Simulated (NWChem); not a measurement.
**UPBE/aug-cc-pVTZ run of OH (SMILES [OH])**

What is the vertical electron affinity of OH at UPBE/aug-cc-pVTZ? The job is set up through an ASE script.

The results are computed with NWChem 7.3.0.

8 further runs of the same task are left out: 8 set aside as unsound or not needed. Runs told in other sessions of the task aren't counted.

**What is known from experiment.**

The best established values for the free radical concern the A ²Σ⁺–X ²Π transition. Comb-referenced laser-induced fluorescence on a cold molecular beam puts the v = 0 origin of A at 971954529.2 MHz for ¹⁶OH and at 973940524.8 MHz for ¹⁶OD, the latter with errors of 0.021 and 0.062 MHz [1]. These are origins of an effective Hamiltonian written in N². The stretch is softer in A than in X, so zero-point energy lowers the origin by roughly 280 cm⁻¹ in OH and 200 cm⁻¹ in OD relative to the difference between the potential minima.

For OD, a fit to earlier term values gives 32528.873 cm⁻¹, counted from the lowest X level [2]. This is about 42 cm⁻¹ above the beam value because the zero of energy differs.

The rotational constants of A (v = 0) are 508601.5809 ± 0.0053 MHz for OH and 271124.841 ± 0.013 MHz for OD [1]. For X (v = 0), a global fit from earlier work gives 555661.4693 and 296158.6891 MHz [1], while another set based on earlier data has 18.5504 and 9.8831 cm⁻¹ [2]. The two OH values differ by about 0.016 cm⁻¹, probably through the form of the Hamiltonian. The spin-orbit constant of X in OH, also from earlier data, is −139.0746 cm⁻¹ [2].

Hyperfine constants of A (v = 0) come from fits that join the beam lines to earlier splittings. For the proton, b_F is 772.077 ± 0.026 MHz and c is 161.732 ± 0.068 MHz; for the deuteron they are 118.468 ± 0.020 and 24.863 ± 0.056 MHz, with eQq₀ = 0.277 ± 0.026 MHz [1]. The ratios of H to D, near 6.5, are those expected from the nuclear moments.

The D ²Σ⁻ state was measured by vacuum-ultraviolet Fourier-transform absorption in discharges through water vapour and helium. Counted from the lowest X level, its v = 0 and v = 1 origins are 81798.3457 ± 0.0084 and 84361.745 ± 0.033 cm⁻¹ in OH, and 81904.8700 ± 0.0092 and 83813.5024 ± 0.0059 cm⁻¹ in OD [2]. The vibrational intervals are thus 2563.40 and 1908.63 cm⁻¹. In OD, B is 8.22893 ± 0.00045 cm⁻¹ for v = 0 and 8.0568 ± 0.0059 cm⁻¹ for v = 1 [2].

Matrix values are less direct. The OH stretch lies at 3548.5 cm⁻¹ in irradiated, carbon-doped solid argon at 10 K [4]. A harmonic frequency for the free radical should be roughly 190 cm⁻¹ higher, mostly through anharmonicity, with some 20 cm⁻¹ due to the matrix. In solid neon at 7 K, OH from photolysed trace water shows sharp lines at 308 and 283 nm [3], which match the 0–0 and 1–0 bands of A–X.

The most doubtful value for structural comparison is B = 15.201 ± 0.014 cm⁻¹ for D (v = 0) in OH, a locally perturbed level fitted with higher-order terms [2]. It is about two per cent below what mass scaling from OD gives.

Sources

[1] "Precision spectra of $A\, ^2\Sigma^+,v'=0 \leftarrow X\, ^2\Pi_{3/2},v''=0,J''=3/2$ transitions in $^{16}$OH and $^{16}$OD" (2018, arXiv:1805.10194)
[2] "High-resolution one-photon absorption spectroscopy of the $D\,{}^2\Sigma^- \leftarrow X\,{}^2\Pi$ system of radical OH and OD" (2017, arXiv:1709.02509)
[3] "Can neutral and ionized PAHs be carriers of the UV extinction bump and the diffuse interstellar bands?" (2011, arXiv:1108.2972)
[4] "Laboratory experiments on the low temperature formation of carbonaceous grains in the ISM" (2017, arXiv:1710.08445)

This is context; the session makes no direct comparison.

### Step 1. The molecule

OH: 2 atoms, total charge 0, spin state doublet. SMILES: `[OH]`. The coordinates come from a PBE0-D4/def2-TZVP relaxation.

Bond lengths: O1–H2 0.973 Å.

### Step 2. Energy and gradient at UPBE/aug-cc-pVTZ

File run.py:

```python
from ase import Atoms
from ase.calculators.nwchem import NWChem

molecule = Atoms('OH', positions=[
    [0.415880, -0.133150, 0.214550],
    [-0.415880, 0.133150, -0.214550],
])

calc = NWChem(
    label='job',
    theory='dft',
    memory='2200 mb',
    basis='aug-cc-pVTZ',
    basispar='spherical bse',
    dft={'xc': 'xpbe96 cpbe96', 'mult': '2', 'grid': 'xfine', 'convergence': 'energy 1e-08', 'iterations': '100', 'mulliken': None},
)
molecule.calc = calc

forces = molecule.get_forces()
print(f"energy = {molecule.get_potential_energy():.6f} eV")
print("forces (eV/A):")
for s, f in zip(molecule.symbols, forces):
    print(f"{s:2s} {f[0]:10.5f} {f[1]:10.5f} {f[2]:10.5f}")
```

Run with:

```
export ASE_NWCHEM_COMMAND="nwchem PREFIX.nwi > PREFIX.nwo"
python run.py
```

Log:

```text
energy = -2059.424846 eV
forces (eV/A):
O     0.45452   -0.14552    0.23448
H    -0.45452    0.14552   -0.23448
```

The calculator wrote job.nwi:

```
title "job"

permanent_dir job

scratch_dir job

start job

geometry units angstrom nocenter noautosym noautoz
  O  4.1588000000000003e-01 -1.3314999999999999e-01 2.1454999999999999e-01
  H  -4.1588000000000003e-01 1.3314999999999999e-01 -2.1454999999999999e-01
end

memory 2200 mb

basis spherical bse noprint
   * library aug-cc-pVTZ
end

dft
  xc xpbe96 cpbe96
  mult 2
  grid xfine
  convergence energy 1e-08
  iterations 100
  mulliken
end

task dft gradient
```

job.nwo (excerpt; [...] marks lines left out):

```text
[...]
         Total DFT energy =      -75.682467785524
[...]
  wavefunction    = open shell
                         DFT ENERGY GRADIENTS
    atom               coordinates                        gradient
                 x          y          z           x          y          z
   1 O       0.785899  -0.251617   0.405441   -0.008839   0.002830  -0.004560
   2 H      -0.785899   0.251617  -0.405441    0.008839  -0.002830   0.004560
[...]
```

Run time: 17 s. Hardware: 1 thread of Intel Xeon Platinum 8259CL at 2.50GHz (Skylake/Cascade Lake), shared host; peak memory 0.12 GiB.

### Step 3. The singlet anion: a single-point energy at PBE/aug-cc-pVTZ

File run.py:

```python
from ase import Atoms
from ase.calculators.nwchem import NWChem

atoms = Atoms(['O', 'H'], positions=[
    [0.415880, -0.133150, 0.214550],
    [-0.415880, 0.133150, -0.214550],
])

calc = NWChem(
    label='ho',
    theory='dft',
    memory='2200 mb',
    basis='aug-cc-pVTZ',
    basispar='spherical bse',
    charge=-1,
    dft={'xc': 'xpbe96 cpbe96', 'mult': '1', 'grid': 'xfine', 'convergence': 'energy 1e-08', 'iterations': '100', 'mulliken': None},
    task='energy',
)
atoms.calc = calc

print(f"energy = {atoms.get_potential_energy():.6f} eV")
print("dipole (e A):", atoms.get_dipole_moment().round(4))
```

Run with:

```
export ASE_NWCHEM_COMMAND="nwchem PREFIX.nwi > PREFIX.nwo"
python run.py
```

Log:

```text
energy = -2061.379855 eV
dipole (e A): [-0.5611  0.1797 -0.2895]
```

The calculator wrote ho.nwi:

```
title "ho"

permanent_dir ho

scratch_dir ho

start ho

geometry units angstrom nocenter noautosym noautoz
  O  4.1588000000000003e-01 -1.3314999999999999e-01 2.1454999999999999e-01
  H  -4.1588000000000003e-01 1.3314999999999999e-01 -2.1454999999999999e-01
end

charge -1

memory 2200 mb

basis spherical bse noprint
   * library aug-cc-pVTZ
end

dft
  xc xpbe96 cpbe96
  mult 1
  grid xfine
  convergence energy 1e-08
  iterations 100
  mulliken
end

task dft energy
```

ho.nwo (excerpt; [...] marks lines left out):

```text
[...]
         Total DFT energy =      -75.754313028923
      One electron energy =     -116.137279394130
           Coulomb energy =       45.050141600797
    Exchange-Corr. energy =       -9.017749790401
 Nuclear repulsion energy =        4.350574554812
[... 5 lines left out ...]
                       DFT Final Molecular Orbital Analysis
[... 487 lines left out ...]
[...]
      Total Density - Mulliken Population Analysis
     ---------------------------------------------
    Atom       Charge   Shell Charges
 -----------   ------   -------------------------------------------------------
    1 O    8     9.07   1.94  0.26  0.99  0.67  0.07  1.27  1.99  1.33  0.55  0.00  0.01 -0.00  0.00  0.00
    2 H    1     0.93   0.27  0.41  0.07 -0.00  0.02  0.07  0.09  0.01  0.01
[...]
```

Run time: 12 s. Hardware: 1 thread of Intel Xeon Platinum 8259CL at 2.50GHz (Skylake/Cascade Lake), shared host; peak memory 0.12 GiB.

### Step 4. Summary of results

At UPBE/aug-cc-pVTZ:

| quantity | value |
| --- | --- |
| doublet OH: total energy | -75.68247 Eh |
| doublet OH: dipole moment | 1.60 D |
| doublet OH: HOMO energy (highest over α and β) | -7.38 eV |
| doublet OH: LUMO energy (lowest over α and β) | -6.46 eV |
| doublet OH: ⟨S²⟩ | 0.752 |
| doublet OH: largest force on an atom | 0.532 eV/Å |
| singlet anion: total energy | -75.75431 Eh |
| singlet anion: HOMO energy | 2.20 eV |
| singlet anion: LUMO energy | 3.69 eV |
| singlet anion: HOMO–LUMO gap (to an unbound level, set by the basis) | 1.49 eV |
| vertical electron affinity (to the singlet anion) | 1.955 eV |

What this shows: At fixed nuclei the extra electron is bound by 1.96 eV (189 kJ/mol). The largest force (doublet OH) is 0.53 eV/Å: the shape isn't a stationary point for this species at this level. The HOMO (singlet anion) lies at positive energy, 2.20 eV, from the functional's self-interaction, a short basis or an electron that isn't bound; only total energies against the neutral tell.
